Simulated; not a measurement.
For fcc Au, r²SCAN+SOC (PAW) gives:

| Item | Result |
|---|---|
| equilibrium lattice constant a | 4.111 Å |
| bulk modulus | 161 GPa |

Q: What does B3LYP (VWN-RPA form) (PAW) give for the same quantities?

A: 
- lattice constant a: 4.229 Å (grows by 2.9 %)
- bulk modulus: 111 GPa (falls by 31 %)

For comparison: lattice constant a 4.062 Å (measured, static lattice: zero-point anharmonic expansion removed; as tabulated in Mejia-Rodriguez and Trickey (2018), arXiv:1807.09216); bulk modulus 182 GPa (measured, 0 K value with the zero-point phonon effect removed, our sources range from 175 to 182; as tabulated in Mejia-Rodriguez and Trickey (2018), arXiv:1807.09216).

Changes are worked out from the printed values.

Unless a cell is named, each level is at its own relaxed cell (r²SCAN+SOC 17.37, B3LYP (VWN-RPA form) 18.90 Å³/atom).

Levels without +SOC leave out spin–orbit coupling, which shifts energies and cells of such heavy elements.

Caveats: B3LYP (VWN-RPA form) gives a cell over a tenth larger in volume than the measured one, in the same fcc phase: this is the level's own miss. The program's density-functional and Hartree–Fock values are scalar-relativistic unless marked +SOC, with PAW data made under PBE.
